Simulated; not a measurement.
**BSiH2 (doublet): from Hartree-Fock to the top rungs at distance Si1–H4 = 2.027 Å, cc-pVDZ**

How much of the correlation energy of BSiH2 (doublet) does each wave-function method recover here?

Computed with an electronic-structure code, Gaussian basis. Level: cc-pVDZ, core rule «outside noble gas», up to 6 orbitals frozen.

The runs, in order: UHF; CCSD(T) on ROHF; CCSD(T) on UHF; BCCD(T) on ROHF; CISD; CCSDT(Q) on ROHF; CCSDT(Q) on UHF; CASSCF and MRCISD+Q, 3 electrons in 3 orbitals; CASSCF and NEVPT2, 3 electrons in 3 orbitals; CASSCF and MRCISD+Q, 9 electrons in 10 orbitals; CASSCF and NEVPT2, 9 electrons in 10 orbitals.

19 further runs of the same task are left out: 1 for a mislabelled method, 11 that didn't finish, 7 set aside as unsound or not needed.

## Step 1: The geometry

The geometry derives from a PBE0/def2-TZVP stationary point (not a proven minimum). One bond is set to the value named and the two fragments are kept rigid.

4 atoms, charge 0, spin multiplicity 2.

Atoms are counted from 1 here; the program's logs count them from 0.

Bond lengths: Si1–B2 1.954 Å, Si1–H3 1.501 Å. Angles: B2–Si1–H3 102.8°.

In the tables R marks a restricted open-shell determinant and U an unrestricted one; 'valence' is the active space of 9 electrons in 10 orbitals; 'pair' is the active space of 3 electrons in 3 orbitals; energies count from the table's Hartree-Fock row.

## Step 2: UHF

Contents of in.yaml:

```yaml
crystal:
  periodic: [false, false, false]
  atoms:
    - {symbol: Si, position_ang: [-0.091866, -0.010424, 0.490786]}
    - {symbol: B, position_ang: [0.081608, -0.010425, -1.455358]}
    - {symbol: H, position_ang: [0.702909, -1.217262, 0.896204]}
    - {symbol: H, position_ang: [0.981547, 1.619516, 1.038335]}
basis:
  gaussian: {orbitals: cc-pVDZ}
magnetization: {spin_polarized: true, initial_magnetization: 1}
hamiltonian: {xc: hf}
output: {orbitals: {seedname: orbitals}}
```

On the command line:

```bash
> dft run in.yaml --threads 1 --pin off --events-out ev --progress --plain --max-ram 2393MiB
```

The log of the run:

```text
Functional definition: HF
  name "HF"
  cite "Fock, Z. Phys. 61, 126 (1930) doi:10.1007/BF01340294"
  parent pbe
  exchange = exact_x
  correlation = 0
402 factors; integrals over basis functions are off by at most 1.3e-3 eV
mean field evaluation 1: about -8558.1932 eV, gradient 8.2e0 eV
mean field evaluation 2: about -8558.2192 eV, gradient 8.2e0 eV
mean field evaluation 4: about -8559.3367 eV, gradient 1.9e0 eV
mean field evaluation 8: about -8559.5986 eV, gradient 8.6e-1 eV
mean field evaluation 16: about -8559.7757 eV, gradient 6.4e-2 eV
mean field evaluation 32: about -8559.6753 eV, gradient 5.4e-1 eV
mean field evaluation 64: about -8559.7764 eV, gradient 6.9e-4 eV
mean field evaluation 96: about -8558.2818 eV, gradient 5.4e0 eV
mean field evaluation 128: about -8559.7522 eV, gradient 2.2e-1 eV
mean field evaluation 160: about -8559.6530 eV, gradient 6.8e-1 eV
mean field evaluation 192: about -8559.7445 eV, gradient 4.0e-1 eV
mean field evaluation 224: about -8559.1311 eV, gradient 1.4e0 eV
mean field evaluation 256: about -8556.1828 eV, gradient 8.4e0 eV
mean field evaluation 288: about -8559.7742 eV, gradient 3.0e-2 eV
mean field evaluation 320: about -8559.5588 eV, gradient 8.5e-1 eV
mean field evaluation 352: about -8559.7764 eV, gradient 2.9e-4 eV
mean field -8559.77642822 eV, -314.5659817123 hartree, gradient 9.1e-6 eV, S^2 1.314191; 4 other end points of the search recorded, 0 dependent functions left out
reference -8559.77642822 eV, -314.5659817123 hartree; 11, 10 occupied and 31, 32 virtual orbitals, 402 factors
Total energy: -8559.77642822 eV, -314.5659817123 hartree
```

It took 1.2 s on 1 thread of Arm Neoverse V1, shared host.

From the report: ⟨S²⟩ of the determinant 1.314 (pure doublet: 0.75). The determinant is far from a pure spin state, so its energy mixes those of several spin states (harmless only where they are near-degenerate, as at dissociation).

## Step 3: CCSD(T) on ROHF

Changes to in.yaml since step 2:

```diff
@@ -9,4 +9,3 @@
   gaussian: {orbitals: cc-pVDZ}
-magnetization: {spin_polarized: true, initial_magnetization: 1}
-hamiltonian: {xc: hf}
-output: {orbitals: {seedname: orbitals}}
+magnetization: {spin_polarized: false, initial_magnetization: 1}
+correlation: {method: ccsd_t, electrons: outside_noble_gas}
```

Launched as before.

The log of the run, cut to the lines that bear on the results:

```text
Functional definition: HF
  name "HF"
  cite "Fock, Z. Phys. 61, 126 (1930) doi:10.1007/BF01340294"
  parent pbe
[...]
402 factors; integrals over basis functions are off by at most 1.3e-3 eV
[...]
mean field -8559.28777298 eV, -314.5480239633 hartree, gradient 2.5e-6 eV, S^2 0.750000; 7 other end points of the search recorded, 0 dependent functions left out
[...]
determinant -8559.28777298 eV, -314.5480239633 hartree, with singles and doubles -8564.80650875 eV, -314.7508337622 hartree
determinant -8559.06898054 eV, -314.5399834893 hartree, with singles and doubles -8564.72808321 eV, -314.7479516769 hartree
determinant -8559.05752247 eV, -314.5395624131 hartree, with singles and doubles -8564.77893124 eV, -314.7498203074 hartree
determinant -8557.71081780 eV, -314.4900719293 hartree, with singles and doubles -8563.59624914 eV, -314.7063575417 hartree
[...]
determinant -8559.05752247 eV, -314.5395624131 hartree, with singles and doubles -8564.82348322 eV, -314.7514575626 hartree
determinant -8558.96902317 eV, -314.5363101240 hartree, with singles and doubles -8564.79897630 eV, -314.7505569500 hartree
determinant -8558.96902317 eV, -314.5363101240 hartree, with singles and doubles -8564.81422066 eV, -314.7511171695 hartree
unrestricted determinant -8559.77642822 eV, -314.5659817123 hartree, S^2 1.3142
6 core orbitals not correlated: weight in the atoms' cores, before any rotation towards them, 1.000 or more for the frozen orbitals, at most 0.000 for the correlated occupied ones
reference -8559.28777298 eV, -314.5480239633 hartree; 5, 4 occupied and 31, 32 virtual orbitals, 402 factors
second order -4.27636816 eV of doubles, -0.05756186 eV of singles
cycle   1  -5.52608646 eV  change   -7.6e-7 eV  update   4.3e-6
perturbative correction -0.29477865 eV, -0.0108329158 hartree
Total energy: -8565.10863810 eV, -314.7619368108 hartree
```

Run time: 4.4 s. Hardware: 1 thread of Arm Neoverse V1, shared host.

From the report: correlation -5.8209 eV; T1 0.049; largest double amplitude 0.13.

## Step 4: CCSD(T) on UHF

Changes to in.yaml since step 3:

```diff
@@ -9,3 +9,3 @@
   gaussian: {orbitals: cc-pVDZ}
-magnetization: {spin_polarized: false, initial_magnetization: 1}
+magnetization: {spin_polarized: true, initial_magnetization: 1}
 correlation: {method: ccsd_t, electrons: outside_noble_gas}
```

Launched as before.

The log of the run, cut to the lines that bear on the results:

```text
Functional definition: HF
  name "HF"
  cite "Fock, Z. Phys. 61, 126 (1930) doi:10.1007/BF01340294"
  parent pbe
[...]
402 factors; integrals over basis functions are off by at most 1.3e-3 eV
[...]
mean field -8559.77642822 eV, -314.5659817123 hartree, gradient 2.0e-6 eV, S^2 1.314189; 18 other end points of the search recorded, 0 dependent functions left out
determinant -8559.77642822 eV, -314.5659817123 hartree, with singles and doubles -8564.73113362 eV, -314.7480637774 hartree
determinant -8559.77439286 eV, -314.5659069141 hartree, with singles and doubles -8564.65318491 eV, -314.7451992151 hartree
determinant -8559.43825309 eV, -314.5535540053 hartree, with singles and doubles -8564.78590311 eV, -314.7500765188 hartree
determinant -8559.39179775 eV, -314.5518468031 hartree, with singles and doubles -8563.75739584 eV, -314.7122795739 hartree
[...]
determinant -8558.31694637 eV, -314.5123467436 hartree, with singles and doubles -8562.93137227 eV, -314.6819237676 hartree
determinant -8559.77642822 eV, -314.5659817123 hartree, with singles and doubles -8564.78818192 eV, -314.7501602636 hartree
determinant -8559.77439286 eV, -314.5659069141 hartree, with singles and doubles -8564.72754217 eV, -314.7479317939 hartree
determinant -8559.43825309 eV, -314.5535540053 hartree, with singles and doubles -8564.80659522 eV, -314.7508369401 hartree
[...]
6 core orbitals not correlated: weight in the atoms' cores, before any rotation towards them, 1.000 or more for the frozen orbitals, at most 0.000 for the correlated occupied ones
reference -8559.43825309 eV, -314.5535540054 hartree; 5, 4 occupied and 31, 32 virtual orbitals, 402 factors
second order -4.06292140 eV of doubles, -0.00000000 eV of singles
cycle   1  -5.36834882 eV  change   -6.7e-6 eV  update   9.1e-6
perturbative correction -0.28953534 eV, -0.0106402273 hartree
Total energy: -8565.09613724 eV, -314.7614774131 hartree
```

It took 6.5 s on 1 thread of Arm Neoverse V1, shared host.

From the report: ⟨S²⟩ of the determinant 1.010 (pure doublet: 0.75); correlation -5.6579 eV; T1 0.064; largest double amplitude 0.11.

## Step 5: BCCD(T) on ROHF

Changes to in.yaml since step 4:

```diff
@@ -9,3 +9,3 @@
   gaussian: {orbitals: cc-pVDZ}
-magnetization: {spin_polarized: true, initial_magnetization: 1}
-correlation: {method: ccsd_t, electrons: outside_noble_gas}
+magnetization: {spin_polarized: false, initial_magnetization: 1}
+correlation: {method: bccd_t, electrons: outside_noble_gas}
```

Launched as before.

The log of the run, cut to the lines that bear on the results:

```text
Functional definition: HF
  name "HF"
  cite "Fock, Z. Phys. 61, 126 (1930) doi:10.1007/BF01340294"
  parent pbe
[...]
402 factors; integrals over basis functions are off by at most 1.3e-3 eV
[...]
mean field -8559.28777298 eV, -314.5480239633 hartree, gradient 2.5e-6 eV, S^2 0.750000; 7 other end points of the search recorded, 0 dependent functions left out
[...]
determinant -8559.28777298 eV, -314.5480239633 hartree, with singles and doubles -8564.80650875 eV, -314.7508337622 hartree
determinant -8559.06898054 eV, -314.5399834893 hartree, with singles and doubles -8564.72808321 eV, -314.7479516769 hartree
determinant -8559.05752247 eV, -314.5395624131 hartree, with singles and doubles -8564.77893124 eV, -314.7498203074 hartree
determinant -8557.71081780 eV, -314.4900719293 hartree, with singles and doubles -8563.59624914 eV, -314.7063575417 hartree
[...]
determinant -8559.05752247 eV, -314.5395624131 hartree, with singles and doubles -8564.82348322 eV, -314.7514575626 hartree
determinant -8558.96902317 eV, -314.5363101240 hartree, with singles and doubles -8564.79897630 eV, -314.7505569500 hartree
determinant -8558.96902317 eV, -314.5363101240 hartree, with singles and doubles -8564.81422066 eV, -314.7511171695 hartree
unrestricted determinant -8559.77642822 eV, -314.5659817123 hartree, S^2 1.3142
6 core orbitals not correlated: weight in the atoms' cores, before any rotation towards them, 1.000 or more for the frozen orbitals, at most 0.000 for the correlated occupied ones
reference -8559.28777298 eV, -314.5480239633 hartree; 5, 4 occupied and 31, 32 virtual orbitals, 402 factors
second order -4.27636816 eV of doubles, -0.05756186 eV of singles
cycle   1  -5.50852650 eV  change    1.8e-2 eV  update   3.2e-2
[...]
cycle  17  -5.50624742 eV  change    4.2e-6 eV  update   1.1e-5
perturbative correction -0.30862335 eV, -0.0113416988 hartree
Total energy: -8565.10264374 eV, -314.7617165224 hartree
```

It took 5.5 s on 1 thread of Arm Neoverse V1, shared host.

From the report: correlation -5.8149 eV; largest double amplitude 0.12.

## Step 6: CISD

Changes to in.yaml since step 5:

```diff
@@ -10,2 +10,2 @@
 magnetization: {spin_polarized: false, initial_magnetization: 1}
-correlation: {method: bccd_t, electrons: outside_noble_gas}
+correlation: {active_space: {ras: {orbitals: [4, 1, 31], electrons: 9, max_holes: 2, max_particles: 2}, fixed_orbitals: true}}
```

The command is unchanged.

The log of the run:

```text
Functional definition: HF
  name "HF"
  cite "Fock, Z. Phys. 61, 126 (1930) doi:10.1007/BF01340294"
  parent pbe
  exchange = exact_x
  correlation = 0
402 factors; integrals over basis functions are off by at most 1.3e-3 eV
mean field evaluation 1: about -8558.2044 eV, gradient 9.5e0 eV
mean field evaluation 2: about -8558.2297 eV, gradient 9.6e0 eV
mean field evaluation 4: about -8559.1405 eV, gradient 1.9e0 eV
mean field evaluation 8: about -8559.2369 eV, gradient 6.9e-1 eV
mean field evaluation 16: about -8559.2878 eV, gradient 3.6e-5 eV
mean field evaluation 32: about -8559.0690 eV, gradient 3.2e-3 eV
mean field -8559.28777298 eV, -314.5480239633 hartree, gradient 2.5e-6 eV, S^2 0.750000; 5 other end points of the search recorded, 0 dependent functions left out
reference -8559.28777298 eV, -314.5480239633 hartree; 11, 10 occupied and 31, 32 virtual orbitals, 402 factors
state -8564.29217286 eV, -314.7319322670 hartree
Total energy: -8564.29217286 eV, -314.7319322670 hartree
```

It took 1.5 s on 1 thread of Arm Neoverse V1, shared host.

From the report: 40,956 determinants.

## Step 7: CCSDT(Q) on ROHF

Changes to in.yaml since step 6:

```diff
@@ -10,2 +10,2 @@
 magnetization: {spin_polarized: false, initial_magnetization: 1}
-correlation: {active_space: {ras: {orbitals: [4, 1, 31], electrons: 9, max_holes: 2, max_particles: 2}, fixed_orbitals: true}}
+correlation: {method: ccsdt_q, electrons: outside_noble_gas}
```

Same command.

The log of the run, cut to the lines that bear on the results:

```text
Functional definition: HF
  name "HF"
  cite "Fock, Z. Phys. 61, 126 (1930) doi:10.1007/BF01340294"
  parent pbe
[...]
797 factors; integrals over basis functions are off by at most 1.8e-7 eV
[...]
mean field -8559.28779510 eV, -314.5480247764 hartree, gradient 2.0e-6 eV, S^2 0.750000; 7 other end points of the search recorded, 0 dependent functions left out
[...]
determinant -8559.28779510 eV, -314.5480247764 hartree, with singles and doubles -8564.80653324 eV, -314.7508346622 hartree
determinant -8559.06899891 eV, -314.5399841644 hartree, with singles and doubles -8564.72810975 eV, -314.7479526522 hartree
determinant -8559.05754147 eV, -314.5395631114 hartree, with singles and doubles -8564.77895661 eV, -314.7498212398 hartree
determinant -8557.71084686 eV, -314.4900729975 hartree, with singles and doubles -8563.59627716 eV, -314.7063585714 hartree
[...]
determinant -8559.05754147 eV, -314.5395631114 hartree, with singles and doubles -8564.82350623 eV, -314.7514584080 hartree
[...]
determinant -8558.96904180 eV, -314.5363108087 hartree, with singles and doubles -8564.79900081 eV, -314.7505578503 hartree
determinant -8558.96904180 eV, -314.5363108087 hartree, with singles and doubles -8564.81424412 eV, -314.7511180318 hartree
unrestricted determinant -8559.77645364 eV, -314.5659826463 hartree, S^2 1.3142
6 core orbitals not correlated: weight in the atoms' cores, before any rotation towards them, 1.000 or more for the frozen orbitals, at most 0.000 for the correlated occupied ones
reference -8559.28779510 eV, -314.5480247764 hartree; 5, 4 occupied and 31, 32 virtual orbitals, 797 factors
second order -4.27641720 eV of doubles, -0.05756189 eV of singles
cycle   1  -5.02359310 eV  change   -6.9e-1 eV  update   1.2e-1
[...]
cycle  29  -5.88000228 eV  change    6.9e-7 eV  update   1.1e-6
perturbative correction -0.02105975 eV, -0.0007739317 hartree
Total energy: -8565.18885714 eV, -314.7648848064 hartree
```

Wall time 31 s (1 thread of Arm Neoverse V1, shared host); peak memory 0.28 GiB.

From the report: correlation -5.9011 eV; T1 0.051; largest double amplitude 0.15.

## Step 8: CCSDT(Q) on UHF

Changes to in.yaml since step 7:

```diff
@@ -9,3 +9,3 @@
   gaussian: {orbitals: cc-pVDZ}
-magnetization: {spin_polarized: false, initial_magnetization: 1}
+magnetization: {spin_polarized: true, initial_magnetization: 1}
 correlation: {method: ccsdt_q, electrons: outside_noble_gas}
```

The command is unchanged.

The log of the run, cut to the lines that bear on the results:

```text
Functional definition: HF
  name "HF"
  cite "Fock, Z. Phys. 61, 126 (1930) doi:10.1007/BF01340294"
  parent pbe
[...]
797 factors; integrals over basis functions are off by at most 1.8e-7 eV
[...]
mean field -8559.77645364 eV, -314.5659826463 hartree, gradient 9.8e-6 eV, S^2 1.314198; 18 other end points of the search recorded, 0 dependent functions left out
determinant -8559.77645364 eV, -314.5659826463 hartree, with singles and doubles -8564.73115259 eV, -314.7480644745 hartree
determinant -8559.77442175 eV, -314.5659079757 hartree, with singles and doubles -8564.65320959 eV, -314.7452001221 hartree
determinant -8559.43827751 eV, -314.5535549028 hartree, with singles and doubles -8564.78592607 eV, -314.7500773625 hartree
determinant -8559.39182967 eV, -314.5518479761 hartree, with singles and doubles -8563.75742420 eV, -314.7122806160 hartree
[...]
determinant -8559.77645364 eV, -314.5659826463 hartree, with singles and doubles -8564.78820399 eV, -314.7501610746 hartree
determinant -8559.77442175 eV, -314.5659079757 hartree, with singles and doubles -8564.72756526 eV, -314.7479326423 hartree
determinant -8559.43827751 eV, -314.5535549028 hartree, with singles and doubles -8564.80661951 eV, -314.7508378327 hartree
[...]
6 core orbitals not correlated: weight in the atoms' cores, before any rotation towards them, 1.000 or more for the frozen orbitals, at most 0.000 for the correlated occupied ones
reference -8559.43827751 eV, -314.5535549028 hartree; 5, 4 occupied and 31, 32 virtual orbitals, 797 factors
second order -4.06295621 eV of doubles, -0.00000000 eV of singles
cycle   1  -4.75887310 eV  change   -7.0e-1 eV  update   1.2e-1
[...]
cycle  34  -5.72851105 eV  change   -5.1e-7 eV  update   7.1e-7
perturbative correction -0.02606410 eV, -0.0009578380 hartree
Total energy: -8565.19285266 eV, -314.7650316392 hartree
```

Run time: 36 s. Hardware: 1 thread of Arm Neoverse V1, shared host; peak memory 0.25 GiB.

From the report: ⟨S²⟩ of the determinant 1.010 (pure doublet: 0.75); correlation -5.7546 eV; T1 0.071; largest double amplitude 0.13.

## Step 9: CASSCF and MRCISD+Q, 3 electrons in 3 orbitals

Changes to in.yaml since step 8:

```diff
@@ -9,3 +9,3 @@
   gaussian: {orbitals: cc-pVDZ}
-magnetization: {spin_polarized: true, initial_magnetization: 1}
-correlation: {method: ccsdt_q, electrons: outside_noble_gas}
+magnetization: {spin_polarized: false, initial_magnetization: 1}
+correlation: {method: fic_mrcisd_q, electrons: outside_noble_gas, active_space: {window: {electrons: 3, orbitals: 3}}}
```

Same command.

The log of the run, cut to the lines that bear on the results:

```text
Functional definition: HF
  name "HF"
  cite "Fock, Z. Phys. 61, 126 (1930) doi:10.1007/BF01340294"
  parent pbe
[...]
402 factors; integrals over basis functions are off by at most 1.3e-3 eV
[...]
mean field -8559.28777298 eV, -314.5480239633 hartree, gradient 2.5e-6 eV, S^2 0.750000; 5 other end points of the search recorded, 0 dependent functions left out
reference -8559.28777298 eV, -314.5480239633 hartree; 11, 10 occupied and 31, 32 virtual orbitals, 402 factors
state -8560.20289319 eV, -314.5816540108 hartree
contracted CI cycle   1: correlation 0.00000000 eV, 0.0000000000 hartree, residual 1.40e1 eV
contracted CI cycle   2: correlation -4.09445013 eV, -0.1504682670 hartree, residual 2.59e0 eV
contracted CI cycle   3: correlation -4.28038908 eV, -0.1573013973 hartree, residual 9.49e-1 eV
contracted CI cycle   4: correlation -4.30450914 eV, -0.1581877933 hartree, residual 3.61e-1 eV
contracted CI cycle   5: correlation -4.30824601 eV, -0.1583251207 hartree, residual 1.57e-1 eV
contracted CI cycle   6: correlation -4.30899180 eV, -0.1583525278 hartree, residual 7.20e-2 eV
contracted CI cycle   7: correlation -4.30915060 eV, -0.1583583637 hartree, residual 3.26e-2 eV
contracted CI cycle   8: correlation -4.30918180 eV, -0.1583595105 hartree, residual 1.50e-2 eV
contracted CI cycle   9: correlation -4.30918848 eV, -0.1583597557 hartree, residual 6.75e-3 eV
contracted CI cycle  10: correlation -4.30918979 eV, -0.1583598039 hartree, residual 2.98e-3 eV
contracted CI cycle  11: correlation -4.30919004 eV, -0.1583598132 hartree, residual 1.30e-3 eV
state -8560.20289319 eV, -314.5816540108 hartree; corrected -8565.05509907 eV, -314.7599692881 hartree
Total energy: -8565.05509907 eV, -314.7599692881 hartree
```

It took 0.96 s on 1 thread of Arm Neoverse V1, shared host.

From the report: 9 determinants; active occupations 1.79, 1.01, 0.20.

## Step 10: CASSCF and NEVPT2, 3 electrons in 3 orbitals

Changes to in.yaml since step 9:

```diff
@@ -10,2 +10,2 @@
 magnetization: {spin_polarized: false, initial_magnetization: 1}
-correlation: {method: fic_mrcisd_q, electrons: outside_noble_gas, active_space: {window: {electrons: 3, orbitals: 3}}}
+correlation: {method: sc_nevpt2, electrons: outside_noble_gas, active_space: {window: {electrons: 3, orbitals: 3}}}
```

Launched as before.

The log of the run:

```text
Functional definition: HF
  name "HF"
  cite "Fock, Z. Phys. 61, 126 (1930) doi:10.1007/BF01340294"
  parent pbe
  exchange = exact_x
  correlation = 0
402 factors; integrals over basis functions are off by at most 1.3e-3 eV
mean field evaluation 1: about -8558.2044 eV, gradient 9.5e0 eV
mean field evaluation 2: about -8558.2297 eV, gradient 9.6e0 eV
mean field evaluation 4: about -8559.1405 eV, gradient 1.9e0 eV
mean field evaluation 8: about -8559.2369 eV, gradient 6.9e-1 eV
mean field evaluation 16: about -8559.2878 eV, gradient 3.6e-5 eV
mean field evaluation 32: about -8559.0690 eV, gradient 3.2e-3 eV
mean field -8559.28777298 eV, -314.5480239633 hartree, gradient 2.5e-6 eV, S^2 0.750000; 5 other end points of the search recorded, 0 dependent functions left out
reference -8559.28777298 eV, -314.5480239633 hartree; 11, 10 occupied and 31, 32 virtual orbitals, 402 factors
state -8560.20289319 eV, -314.5816540108 hartree
state -8560.20289319 eV, -314.5816540108 hartree; corrected -8563.77010380 eV, -314.7127465827 hartree
Total energy: -8563.77010380 eV, -314.7127465827 hartree
```

Run time: 0.75 s. Hardware: 1 thread of Arm Neoverse V1, shared host.

From the report: 9 determinants; active occupations 1.79, 1.01, 0.20.

[end of part 1 of 2]
